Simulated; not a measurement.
# Lattice constant a of some bcc solids

Method: BLYP (plane waves, PAW). References are measured values corrected to a static lattice.

Values in Å.

```tsv
solid	reference	BLYP	error (%)
bcc Mo	3.141	3.202	+1.94
bcc K	5.212	5.328	+2.23
bcc Cs	6.039	6.290	+4.16
bcc V	3.021	3.025	+0.13
bcc Ta	3.299	3.353	+1.64
bcc W	3.16	?	?
bcc Fe	2.853	2.873	+0.70
```

**Question.** Estimate the withheld BLYP value.

**Answer.** The errors of the other rows run from +0.13 % to +4.16 %, with a median of +1.79 %; carried to the reference 3.160 it gives 3.217 Å. The run gives 3.220 Å (+1.90 %); the row was picked among those where that median comes within half of the row's own error. Over these 7 solids the mean error is +1.81 %, the mean absolute error 1.81 % (median 1.90 %), and the worst case bcc Cs at +4.16 %; the value is too high in 7 of 7 cases.

All these references are brought to a static lattice.

Spin–orbit coupling is left out, also for the solids with elements from indium on (bcc Cs, bcc Ta, bcc W); its size isn't shown.

Differences are worked out from the printed values.

The program's density-functional and Hartree–Fock values are scalar-relativistic unless marked +SOC, with PAW data made under PBE.

The program's runs of these crystals have no spin polarisation, but for bcc Fe.

Density-functional runs with spin start from parallel moments for bcc Fe.

Not in this set, of the bcc solids with a reference value in our tables and a result at some level: 6 for no value at BLYP (not run, a failed fit, an unstable or unbound cell, or a value held back for tests); 3 for a high-temperature or high-pressure phase (bcc Ti, bcc Tl, bcc Zr). These can be a level's worst cases. Layered and molecular crystals are counted apart. The metals Ce to Yb are counted apart.

References as tabulated in Mejia-Rodriguez and Trickey (2018), arXiv:1807.09216; Csonka et al. (2009), arXiv:0903.4037.
